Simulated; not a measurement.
According to r²SCAN in a plane-wave PAW code, P in the black phosphorus structure (Cmce) relaxes to a = 3.300 Å, b = 11.017 Å, c = 4.557 Å. P has 3 nearest neighbours from 2.21 Å (trigonal pyramidal).

It is gapped at this level: 0.25 eV (direct).

Measured, for comparison: gap (eV) 0.35 [temperature not stated; as given in arXiv:1807.05623] against 0.25; V (Å³/atom) 18.97 [temperature not stated; as given in S. Appalakondaiah, G. Vaitheeswaran, S. Lebègue et al., Physical Review B (2012), arXiv:1211.3512] against 20.71. The calculation is for a static lattice.

Symmetry was held in the r²SCAN relaxation. A crystal of weakly bound layers computed without a dispersion correction: the cell and the soft elastic constants depend strongly on that.

Potentials: the later of the program's two PAW sets.
